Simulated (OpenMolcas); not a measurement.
# HF/3-21G run of BH (SMILES [BH])

We compute an optimisation with harmonic vibrations of BH. 

Program for the calculation: OpenMolcas 26.06.

**Experimental background.**

Huber and Herzberg, Constants of Diatomic Molecules quotes, for the gas: harmonic wavenumber 2366.9 cm⁻¹.

The runs below are set against these values where they give the same quantity.

### Step 1. The structure to begin with

BH has 2 atoms, charge 0, and is taken as a singlet. As SMILES, `[BH]`. The bond length is the measured one. The run starts from this shape.

Bond lengths: B1–H2 1.232 Å.

### Step 2. An optimisation with harmonic vibrations at HF/3-21G

The input, calc.input:

```
* BH Hartree-Fock

&GATEWAY
 BasLib
 $CurrDir
 Coord
 2
 angstrom
 B        0.000000       0.000000       0.000000
 H        0.000000       0.000000       1.232400
 Basis
 3-21G
 Group
 NoSym
>>> EXPORT MOLCAS_MAXITER=50
>>> Do While

&SEWARD

&SCF
 PrOrbitals
 0

&SLAPAF
>>> EndDo
>>> COPY $Project.Opt.xyz $CurrDir/final.xyz
>>> COPY $Project.slapaf.h5 $CurrDir/final.slapaf.h5

&MCKINLEY

&MCLR
 Thermochemistry
 1
 1.0
 298.15
 End of PT
```

The basis set 3-21G is read from a file made from the Basis Set Exchange's data (not shown).

The run is started by

```sh
$ export MOLCAS_MEM=1860
$ pymolcas calc.input > calc.log
```

The log of the run:

```text
--- Start Module: gateway ---

                                              &GATEWAY

                       available to each process: 1.9 GB of memory, 1 thread

 Basis Set     1 Label: B.3-21G
 Basis set is read from library:.
 basistype.tbl is not found

 Basis Set     2 Label: H.3-21G
 Basis set is read from library:.
 basistype.tbl is not found

++    Symmetry information:
      ---------------------

                    Character Table for C1

                             E
                    a        1  x, y, xy, Rz, z, xz, Ry, yz, Rx, I
--

++    Basis set information:
      ----------------------

      Basis set label: B.3-21G.........

      Electronic valence basis set:
      ------------------
      Associated Effective Charge   5.000000 au
      Associated Actual Charge      5.000000 au
      Nuclear Model: Point charge

      Shell  nPrim  nBasis  Cartesian Spherical Contaminant
         s       6       3        X
         p       3       2        X

      Basis set label: H.3-21G.........

      Electronic valence basis set:
      ------------------
      Associated Effective Charge   1.000000 au
      Associated Actual Charge      1.000000 au
      Nuclear Model: Point charge

      Shell  nPrim  nBasis  Cartesian Spherical Contaminant
         s       3       2        X
--

++    Molecular structure info:
      -------------------------

                    ************************************************
                    **** Cartesian Coordinates / bohr, angstrom ****
                    ************************************************

     Center  Label                x              y              z                     x              y              z
        1      B1               0.000000       0.000000       0.000000              0.000000       0.000000       0.000000
        2      H2               0.000000       0.000000       2.328898              0.000000       0.000000       1.232400
--

            Nuclear Potential Energy              2.14693773 au

--- Stop Module: gateway /rc=_RC_ALL_IS_WELL_ ---

>>> EXPORT MOLCAS_MAXITER = 50

--- Start Module: seward ---

                                              &SEWARD

                       available to each process: 1.9 GB of memory, 1 thread

               SEWARD will generate:
                  Multipole Moment integrals up to order  2
                  Kinetic Energy integrals
                  Nuclear Attraction integrals (point charge)
                  One-Electron Hamiltonian integrals
                  Velocity integrals
                  Orbital angular momentum around (  0.0000   0.0000   0.1953 )
                  Velocity quadrupole around (  0.0000   0.0000   0.1953 )
                  Two-Electron Repulsion integrals

                   Integrals are discarded if absolute value <: 1.00E-14
                   Integral cutoff threshold is set to       <: 1.00E-16

            Nuclear Potential Energy              2.14693773 au

      Basis set specifications :
      Symmetry species         a
      Basis functions           11

--- Stop Module: seward /rc=_RC_ALL_IS_WELL_ ---

--- Start Module: scf ---

                                                &SCF

                       available to each process: 1.9 GB of memory, 1 thread

++    Input section:
      --------------

      Header of the integral files:

      Cartesian coordinates in angstrom:
      -----------------------------------------------------
      No.  Label        X            Y            Z
      -----------------------------------------------------
       1   B1         0.00000000   0.00000000   0.00000000
       2   H2         0.00000000   0.00000000   1.23240000
      -----------------------------------------------------
      Nuclear repulsion energy =    2.14693773
--

++    Orbital specifications:
      -----------------------

      Symmetry species               1
                                     a
      Frozen orbitals                0
      Occupied orbitals              3
      Secondary orbitals             8
      Deleted orbitals               0
      Total number of orbitals      11
      Number of basis functions     11
--

      Molecular charge                           0.000

++    Optimization specifications:
      ----------------------------

      SCF Algorithm: Conventional
      Minimized density differences are used
      Number of density matrices in core                 5
      Maximum number of NDDO SCF iterations            400
      Maximum number of HF SCF iterations              400
      Threshold for SCF energy change             1.00E-09
      Threshold for density matrix                1.00E-04
      Threshold for Fock matrix                   1.50E-04
      Threshold for linear dependence             1.00E-09
      Threshold at which DIIS is turned on        1.50E-01
      Maximum depth in the DIIS procedure                5
      Maximum depth in the BFGS Hessian update          30
      Threshold at which QNR/C2DIIS is turned on  7.50E-02
      Threshold for Norm(delta) (QNR/C2DIIS)      1.00E-03
      All orbitals punched on: SCFORB
--

      Input vectors read from INPORB
      Orbital file label: *Guess orbitals

++ Convergence information
                                   SCF        iterations: Energy and convergence statistics

Iter     Tot. SCF        One-elec.       Two-elec.     Energy      Max Dij or  Max Fij      DNorm      TNorm      AccCon     Time
         Energy          Energy          Energy        Change      Delta Norm                                                in Sec.
   1   -24.947561214   -36.914284715     9.819785775   0.00E+00    1.31E-01*   6.22E-02*    2.88E+00   1.09E+01   None         0.
[... 7 lines left out ...]
       Convergence after   7 Iterations
[... 4 lines left out ...]
 *                                                       Final Results                                                       *
[... 109 lines left out ...]
 Convergence test a la Schlegel.
[... 1 line left out ...]
 Convergence criterion on step/parameter<=: 3.0E-04
[... 18 lines left out ...]
  force constant weighted redundant internal coordinates.
[... 21 lines left out ...]
       +  Value      Threshold Converged? +  Value      Threshold Converged? +
[... 69 lines left out ...]
Iter      Energy       Change     Norm      Max    Element    Max     Element     Final Energy Update Update   Index
[... 12 lines left out ...]
 Convergence not reached yet!
[... 54 lines left out ...]
       +  Value      Threshold Converged? +  Value      Threshold Converged? +
[... 14 lines left out ...]
  Geometrical information of the final structure
[... 6 lines left out ...]
 * Nuclear coordinates of the final structure / bohr     *
[... 69 lines left out ...]
      Nuclear repulsion energy =    2.15348711
[... 40 lines left out ...]
                                   SCF        iterations: Energy and convergence statistics
[... 10 lines left out ...]
 *                                             SCF/KS-DFT Program, Final results                                             *
[... 37 lines left out ...]
      Dipole Moment (debye):
[... 17 lines left out ...]
>>> COPY calc.slapaf.h5 final.slapaf.h5
[... 32 lines left out ...]
     Convergence threshold=               1.0000E-04
[... 39 lines left out ...]
      Perturbation no:    2 converged in    2 steps.
[... 12 lines left out ...]
      Perturbation no:    4 converged in    2 steps.
[... 12 lines left out ...]
      Perturbation no:    6 converged in    3 steps.
[... 7 lines left out ...]
      Perturbation no:    7 converged in    3 steps.
[... 7 lines left out ...]
      Perturbation no:    8 converged in    3 steps.
[... 106 lines left out ...]
 Thermal contributions to INTERNAL ENERGY:
[... 55 lines left out ...]
 Thermal contributions to INTERNAL ENERGY:
[... 55 lines left out ...]
 Thermal contributions to INTERNAL ENERGY:
[... 55 lines left out ...]
 Thermal contributions to INTERNAL ENERGY:
[... 121 lines left out ...]
     Convergence threshold=               1.0000E-04
[... 39 lines left out ...]
      Perturbation no:    2 converged in    2 steps.
[... 12 lines left out ...]
      Perturbation no:    4 converged in    2 steps.
[... 12 lines left out ...]
      Perturbation no:    6 converged in    3 steps.
[... 1 line left out ...]
 Process perturbation number                     7
        Iteration         Delta     Res(kappa) Res(CI)
      Warning  perturbation number   7 might diverge!
            1          0.0141049   1.4262984   0.0000000   0.0000000   0.3047401
            2          0.0004379   0.2341239   0.0000000   0.0000000   0.0094617
            3          0.0000000   0.0016161   0.0000000   0.0000000   0.0000001
      Perturbation no:    7 converged in    3 steps.

 Process perturbation number                     8
        Iteration         Delta     Res(kappa) Res(CI)
      Warning  perturbation number   8 might diverge!
            1          0.0141049   1.4262984   0.0000000   0.0000000   0.3047401
            2          0.0004379   0.2341239   0.0000000   0.0000000   0.0094617
            3          0.0000000   0.0016161   0.0000000   0.0000000   0.0000001
      Perturbation no:    8 converged in    3 steps.

 Process perturbation number                     9
        Iteration         Delta     Res(kappa) Res(CI)
            1          0.0089089   0.8651596   0.0000000   0.0000000   0.1500922
            2          0.0000514   0.0654918   0.0000000   0.0000000   0.0008654
            3          0.0000004   0.0065072   0.0000000   0.0000000   0.0000064
            4          0.0000000   0.0005762   0.0000000   0.0000000   0.0000001
      Perturbation no:    9 converged in    4 steps.

      ************************************
      * Harmonic frequencies in cm-1     *
      * Intensities in km/mole           *
      * No correction due to curvilinear *
      * representations has been done    *
      ************************************

    Symmetry a
   ==============

                        1         2         3         4         5         6

     Frequency:        i1.48     i1.48     i0.00      0.00      0.00   2455.63

     Intensity:    7.713E+01 7.713E+01 1.491E-19 7.577E-20 1.325E-27 3.635E+02
[... 7 lines of this table left out ...]
     H2         z   -0.00000  -0.00000  -0.00000  -0.00000   0.70711  -0.99584

++ Principal components of the normal modes
   ----------------------------------------

   (Only contributions larger than 0.50 times the maximum are printed)

      Mode      1
        Frequency:           i1.48 cm-1
      ---------------------------------
        Rzx                     -1.0000
      ---------------------------------

      Mode      2
        Frequency:           i1.48 cm-1
      ---------------------------------
        Ryz                      1.0000
      ---------------------------------

      Mode      3
        Frequency:           i0.00 cm-1
      ---------------------------------
        Ty                       1.0000
      ---------------------------------

      Mode      4
        Frequency:            0.00 cm-1
      ---------------------------------
        Tx                      -1.0000
      ---------------------------------

      Mode      5
        Frequency:            0.00 cm-1
      ---------------------------------
        Tz                       1.0000
      ---------------------------------

      Mode      6
        Frequency:         2455.63 cm-1
      ---------------------------------
        Bond H2 B1              -1.0000
      ---------------------------------
--

++ Thermochemistry

 *********************
 *                   *
 *  THERMOCHEMISTRY  *
 *                   *
 *********************

 Mass-centered Coordinates (angstrom):
 ********************************************************
 Label        X           Y           Z          Mass
 --------------------------------------------------------
 B1         0.000000    0.000000   -0.103042     11.00931
 H2         0.000000    0.000000    1.125610      1.00783
 --------------------------------------------------------
 Molecular mass:   12.017130
 Rotational Constants (cm-1):   12.0947   12.0947
 Rotational Constants (GHz) :  362.5895  362.5895
 Rotational temperatures (K):   17.4016   17.4016
 Rotational Symmetry factor:  1
 Vibrational temperature (K):
   3533.10
 Number of trans. and rot. degrees of freedom:  5
 ZPVE                 3.511 kcal/mol      0.005594 au.
 ZPVE corrected energy                  -24.971209 au.

 *****************************************************
 Temperature =   298.15 kelvin, Pressure =   1.00 atm
 -----------------------------------------------------
 Molecular Partition Function and Molar Entropy:
                        q/V (M**-3)    S(kcal/mol*K)
 Electronic            1.000000E+00        0.000
 Translational         1.274541E+27       33.402
 Rotational            1.713353E+01        7.633
 Vibrational           2.671704E-03        0.000
 TOTAL                 5.834302E+25       41.035

 Thermal contributions to INTERNAL ENERGY:
 Electronic           0.000 kcal/mol      0.000000 au.
 Translational        0.889 kcal/mol      0.001416 au.
 Rotational           0.592 kcal/mol      0.000944 au.
 Vibrational          3.511 kcal/mol      0.005594 au.
 TOTAL                4.992 kcal/mol      0.007955 au.

 Thermal contributions to
 ENTHALPY             5.584 kcal/mol      0.008899 au.
 GIBBS FREE ENERGY   -6.650 kcal/mol     -0.010598 au.

 Sum of energy and thermal contributions
 INTERNAL ENERGY                        -24.968848 au.
 ENTHALPY                               -24.967904 au.
 GIBBS FREE ENERGY                      -24.987401 au.
 -----------------------------------------------------
--

 ************************************
 *       Polarizabilities           *
 ************************************

       17.9031786639813362
        0.0000000000000000     17.9031786639813575
        0.0000000000000020      0.0000000000000016     16.8394978508036779

++    Isotopic shifts:
      ----------------

 ****************************************
 * Isotope shifted frequencies in cm-1  *
 ****************************************

  Single substitutions:
  -----------------------

 Masses:
 =======
  10   1

 Frequencies:
 ============
                         1         2         3         4         5         6

            Freq.      i1.49     i1.49     i0.00      0.00      0.00   2465.86

 Masses:
 =======
  11   2

 Frequencies:
 ============
                         1         2         3         4         5         6

            Freq.      i1.09     i1.09     i0.00      0.00      0.00   1808.33

 Masses:
 =======
  11   3

 Frequencies:
 ============
                         1         2         3         4         5         6

            Freq.      i0.93     i0.93     i0.00      0.00      0.00   1533.53

  Full substitutions:
  -----------------------

 Masses:
 =======
  11   2

 Frequencies:
 ============
                         1         2         3         4         5         6

            Freq.      i1.09     i1.09     i0.00      0.00      0.00   1808.33

 Masses:
 =======
  11   3

 Frequencies:
 ============
                         1         2         3         4         5         6

            Freq.      i0.93     i0.93     i0.00      0.00      0.00   1533.53

 Masses:
 =======
  10   1

 Frequencies:
 ============
                         1         2         3         4         5         6

            Freq.      i1.49     i1.49     i0.00      0.00      0.00   2465.86

--

      The response parameters are written to the file RESP.
--- Stop Module: mclr /rc=_RC_ALL_IS_WELL_ ---

.##################.
.# Happy landing! #.
.##################.

    Timing: Wall=5.77 User=4.31 System=1.42
```

Run time: 6.3 s. Hardware: 1 thread of Arm Neoverse V1, shared host; peak memory 0.37 GiB.

### Step 3. What came out

At HF/3-21G:

| quantity | value |
| --- | --- |
| total energy | -24.97680 Eh |
| dipole moment | 1.60 D |
| HOMO energy | -9.23 eV |
| LUMO energy | 1.89 eV |
| HOMO–LUMO gap | 11.13 eV |
| harmonic wavenumber | 2456 cm⁻¹ |
| zero-point energy | 14.7 kJ/mol |
| ideal-gas entropy at 298.15 K and 1 atm (symmetry number 1 as used) | 41.0 cal/(mol K) |

**Reading.** At the final geometry: Bond lengths: B1–H2 1.229 Å. The one mode is real, so the shape is a minimum at this level. The measured harmonic wavenumber is 2367 cm⁻¹ (Huber and Herzberg, Constants of Diatomic Molecules); the computed value is 89 cm⁻¹ (4 %) too high.
